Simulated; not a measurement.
With plane-wave PAW r²SCAN, SnPd₃ in the Cu3Au type structure (Pm-3m) relaxes to a = 4.002 Å. Pd has 12 nearest neighbours from 2.83 Å (cuboctahedral); Sn has 12 nearest neighbours from 2.83 Å (cuboctahedral). Its formation energy from the elements is -0.51 eV/atom, with no fitted shifts.

Electronic character: metallic (no gap). Gap from r²SCAN with spin–orbit coupling: none (metallic).

An equation-of-state fit gives a bulk modulus of 166 GPa. The relaxed-ion elastic constants in GPa are C11 = 230, C12 = 135, C44 = 74.4. The elastic constants imply a Debye temperature near 310 K. The highest mode at Γ lies at 198 cm⁻¹. Bader charges are Pd -0.29, Sn +0.87 e.

Measured, for comparison: ΔH_f (eV/atom) -0.60 [room temperature; 298 K; as given in Amanda Wang, Ryan Kingsbury, Matthew McDermott et al., Scientific Reports (2021), doi:10.1038/s41598-021-94550-5] against -0.51. The calculation is for a static lattice.

The workflow started from an entry of the Crystallography Open Database (COD), which files this formula under 2 space groups. Its standing as an ambient phase is unchecked. Symmetry was held in the r²SCAN relaxation; of distortions, only those at the zone centre were tested. The run is not spin-polarised. As this level gives no gap, shear constants depend on the k-mesh and smearing (Fermi–Dirac, 0.1 eV here). As this level gives no gap, phonon frequencies hold no LO–TO term and depend on the k-mesh and smearing (Fermi–Dirac, 0.1 eV here). The references are the lowest solids computed at this level, not always the standard phases. Spin–orbit coupling is left out wherever it is not named.

Potentials: the later of the program's two PAW sets.
